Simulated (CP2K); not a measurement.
# C2H8Si (dimethylsilane) at AM1

What is the energy change on altering one bond length of C2H8Si (dimethylsilane) at AM1? 

The calculation is run with CP2K 2026.2.

2 further runs of the same task are left out: 2 set aside as unsound or not needed.

**Experimental background.**

From NIST CCCBDB, for the gas: dipole moment 0.75 D.

The results are compared with them further down.

**1. The structure to begin with**

C2H8Si has 11 atoms, charge 0, and is taken as a singlet. As SMILES, `C[SiH2]C`. The shape is that of a PBE0-D4/def2-TZVP optimisation.

Bond lengths: C1–Si2 1.872 Å, Si2–C3 1.872 Å, C1–H4 1.092 Å, C1–H5 1.093 Å, C1–H6 1.093 Å, Si2–H7 1.491 Å, Si2–H8 1.491 Å, C3–H9 1.093 Å, C3–H10 1.092 Å, C3–H11 1.093 Å. Some angles: C1–Si2–C3 111.5°, C1–Si2–H7 109.5°, C1–Si2–H8 109.5°, C3–Si2–H7 109.5°, C3–Si2–H8 109.5°, Si2–C1–H4 111.0°, Si2–C1–H5 110.9°, Si2–C1–H6 110.9°, Si2–C3–H9 110.9°, Si2–C3–H10 111.0°.

**2. A single-point energy at AM1**

Input file calc.inp:

```
&GLOBAL
   PROJECT calc
   RUN_TYPE ENERGY
   PRINT_LEVEL MEDIUM
&END GLOBAL
&FORCE_EVAL
   METHOD QS
   &DFT
      &QS
         METHOD AM1
         EPS_DEFAULT 1.0E-10
         &SE
            &COULOMB
               CUTOFF [angstrom] 50
               RC_RANGE [angstrom] 0
            &END COULOMB
            &EXCHANGE
               CUTOFF [angstrom] 50
               RC_RANGE [angstrom] 0
            &END EXCHANGE
         &END SE
      &END QS
      # cluster boundary conditions
      &POISSON
         PERIODIC NONE
         POISSON_SOLVER ANALYTIC
      &END POISSON
      # self-consistent field
      &SCF
         SCF_GUESS ATOMIC
         EPS_SCF 1.0E-07
         MAX_SCF 30
         &OT
            MINIMIZER DIIS
            PRECONDITIONER FULL_SINGLE_INVERSE
         &END OT
         &OUTER_SCF
            EPS_SCF 1.0E-07
            MAX_SCF 8
         &END OUTER_SCF
      &END SCF
      &PRINT
         &MOMENTS
            PERIODIC F
            REFERENCE COM
            MAX_MOMENT 1
         &END MOMENTS
         &MO_CUBES
            NLUMO 1
            NHOMO -1
            WRITE_CUBE F
         &END MO_CUBES
         &HIRSHFELD OFF
         &END HIRSHFELD
      &END PRINT
   &END DFT
   # atoms, cell and kinds
   &SUBSYS
      &CELL
         ABC 20.1 19.2 19
         PERIODIC NONE
      &END CELL
      &COORD
         C     -1.050200     0.967200    -0.661200
         Si    -0.309200    -0.653200    -0.087600
         C      1.346600    -0.392300     0.745700
         H     -2.015800     0.806900    -1.146100
         H     -0.391700     1.464600    -1.377800
         H     -1.204900     1.644900     0.182100
         H     -0.139900    -1.564200    -1.256100
         H     -1.245100    -1.319300     0.863300
         H      2.058200     0.075200     0.060400
         H      1.772600    -1.342000     1.077400
         H      1.244800     0.255200     1.620300
      &END COORD
      &TOPOLOGY
         &CENTER_COORDINATES
         &END CENTER_COORDINATES
      &END TOPOLOGY
   &END SUBSYS
&END FORCE_EVAL
```

The run is started by

```console
$ OMP_NUM_THREADS=1 cp2k.psmp -i calc.inp > calc.out 2>&1
```

Output:

```text
CP2K| version string:                                       CP2K version 2026.2
[...]
 GLOBAL| Method name                                                        CP2K
[...]
 GLOBAL| Run type                                                         ENERGY
[...]
                             - Atoms:                                         11
[...]
                             - Spherical basis functions:                     20
[...]
 Number of electrons:                                                         20
[...]
     1 OT DIIS     0.80E-01    0.0     0.32043911       -12.7291420462 -1.27E+01
[...]
    17 OT DIIS     0.80E-01    0.0     0.00000005       -16.5541299139 -6.82E-13
  *** SCF run converged in    17 steps ***
  Core-core repulsion energy [eV]:                           1004.67830117928713
  Core Hamiltonian energy [eV]:                              -663.79044779431058
  Two-electron integral energy [eV]:                        -1582.69727376642049
  Electronic energy [eV]:                                   -1455.13908467752071
  Total energy [eV]:                                         -450.46078349823370
  Atomic reference energy [eV]:                               449.40081429936555
  Heat of formation [kcal/mol]:                               -24.44347234749002
[...]
 SE_DIPOLE| Moment [Debye]         -0.14001382      -0.28842311      -0.03962708
 SE_DIPOLE| Derivative [a.u.]       0.00000000       0.00000000       0.00000000
 *** WARNING in qs_scf_post_se.F:140 :: Printing of MO cube files not ***
 *** implemented for Semi-Empirical method.                           ***
 ENERGY| Total FORCE_EVAL ( QS ) energy [hartree]            -16.554129913892634
[...]
```

Wall time 0.93 s (1 thread of Arm Neoverse N1, shared host); peak memory 0.14 GiB.

**3. The distorted shape**

Input file qs.inp:

```
&GLOBAL
 PROJECT qs
 RUN_TYPE ENERGY
 PRINT_LEVEL MEDIUM
&END GLOBAL

&FORCE_EVAL
 METHOD QS
 &DFT
  CHARGE 0
  MULTIPLICITY 1
  &QS
   METHOD AM1
   EPS_DEFAULT 1.0E-10
   &SE
    &COULOMB
     CUTOFF [angstrom] 50
     RC_RANGE [angstrom] 0
    &END COULOMB
    &EXCHANGE
     CUTOFF [angstrom] 50
     RC_RANGE [angstrom] 0
    &END EXCHANGE
   &END SE
  &END QS
  &POISSON
   PERIODIC NONE
   POISSON_SOLVER ANALYTIC
  &END POISSON
  &SCF
   SCF_GUESS ATOMIC
   EPS_SCF 1.0E-07
   MAX_SCF 30
   &OT ON
    MINIMIZER DIIS
    PRECONDITIONER FULL_SINGLE_INVERSE
   &END OT
   &OUTER_SCF
    EPS_SCF 1.0E-07
    MAX_SCF 8
   &END OUTER_SCF
  &END SCF
  # extra output
  &PRINT
   &MOMENTS
    PERIODIC F
    REFERENCE COM
    MAX_MOMENT 1
   &END MOMENTS
   &MO_CUBES
    NLUMO 1
    NHOMO -1
    WRITE_CUBE F
   &END MO_CUBES
   &HIRSHFELD OFF
   &END HIRSHFELD
  &END PRINT
 &END DFT
 &SUBSYS
  # box in angstrom
  &CELL
   ABC [angstrom] 20.1 19.4 19
   PERIODIC NONE
  &END CELL
  &COORD
   C     -0.488654     1.366864    -1.231746
   Si     0.252346    -0.253536    -0.658146
   C      1.908146     0.007364     0.175154
   H     -1.454254     1.206564    -1.716646
   H      0.169846     1.864264    -1.948346
   H     -0.643354     2.044564    -0.388446
   H      0.421646    -1.164536    -1.826646
   H     -1.245100    -1.319300     0.863300
   H      2.619746     0.474864    -0.510146
   H      2.334146    -0.942336     0.506854
   H      1.806346     0.654864     1.049754
  &END COORD
  &TOPOLOGY
   &CENTER_COORDINATES
   &END CENTER_COORDINATES
  &END TOPOLOGY
 &END SUBSYS
&END FORCE_EVAL
```

The run is started by

```console
$ OMP_NUM_THREADS=1 cp2k.psmp -i qs.inp -o qs.out
```

Output:

```text
CP2K| version string:                                       CP2K version 2026.2
[...]
 GLOBAL| Method name                                                        CP2K
[...]
 GLOBAL| Run type                                                         ENERGY
[...]
                             - Atoms:                                         11
[...]
                             - Spherical basis functions:                     20
[...]
 Number of electrons:                                                         20
[...]
     1 OT DIIS     0.80E-01    0.0     0.31882865       -12.7114706010 -1.27E+01
[...]
    15 OT DIIS     0.80E-01    0.0     0.00000009       -16.4507547518 -3.73E-13
  *** SCF run converged in    15 steps ***
  Core-core repulsion energy [eV]:                            982.90044147698120
  Core Hamiltonian energy [eV]:                              -663.25069166250705
  Two-electron integral energy [eV]:                        -1534.59510418946525
  Electronic energy [eV]:                                   -1430.54824375723979
  Total energy [eV]:                                         -447.64780228025859
  Atomic reference energy [eV]:                               449.40081429936555
  Heat of formation [kcal/mol]:                                40.42542071940890
[...]
 SE_DIPOLE| Moment [Debye]         -0.22911475      -0.37390076       0.02951592
 SE_DIPOLE| Derivative [a.u.]       0.00000000       0.00000000       0.00000000
 *** WARNING in qs_scf_post_se.F:140 :: Printing of MO cube files not ***
 *** implemented for Semi-Empirical method.                           ***
 ENERGY| Total FORCE_EVAL ( QS ) energy [hartree]            -16.450754751761828
[...]
```

Run time: 0.95 s. Hardware: 1 thread of Arm Neoverse N1, shared host; peak memory 0.14 GiB.

**4. Outcome**

At AM1:

| quantity | value |
| --- | --- |
| first shape: total energy | -16.55413 Eh |
| first shape: dipole moment | 0.32 D |
| first shape: heat of formation | -24.4 kcal/mol |
| distorted shape: total energy | -16.45075 Eh |
| distorted shape: dipole moment | 0.44 D |
| distorted shape: heat of formation | 40.4 kcal/mol |
| energy change with the Si2–H8 bond stretched from 1.491 to 2.386 Å | 2.813 eV |

**Reading.** One bond (distorted shape) is far stretched, which a spin-restricted single reference describes badly. With the Si2–H8 bond stretched from 1.491 to 2.386 Å the energy rises by 2.81 eV (65 kcal/mol). The first shape isn't relaxed at this level, so the change isn't measured from a minimum. A restricted reference can't describe the breaking bond well at this length. Experiment gives 0.75 D for the dipole moment (NIST CCCBDB), so the computed value is 0.43 D (57 %) too low.
